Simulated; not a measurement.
1T (CdI2-type) HfSe2 was calculated with r²SCAN+SOC (PAW).

Numerical settings: plane-wave cutoff 560 eV, 12×12×6 k mesh (along the axes of the cell as run), Fermi–Dirac smearing 0.01 eV, PAW data made under PBE.

Computed at the level's own relaxed cell.

What does this level give for the smallest direct gap on the k points sampled, bulk modulus, band gap, equilibrium lattice constant a and equilibrium volume per atom?


- smallest direct gap on the k points sampled: 1.57 eV
- bulk modulus: 15.0 GPa
- band gap: 0.72 eV (indirect)
- equilibrium lattice constant a: 3.770 Å
- equilibrium volume per atom: 26.53 Å³/atom

Measured, for comparison: lattice constant a 3.748 Å (temperature not stated, no zero-point or thermal correction; as tabulated in Björkman (2014), arXiv:1406.2436). Computed (rounded) less measured: lattice constant a +0.6 %.

Note: for a layered or molecular solid the relaxed cell lies over 5 % above the published volume, where the minimum can be shallow; the cell comes from a level without a dispersion term, which matters for the spacing of layers, chains or molecules; the bulk modulus comes from volumes at which shape and atoms were relaxed.

Computed values are for the static lattice.

The program is a first-principles code.
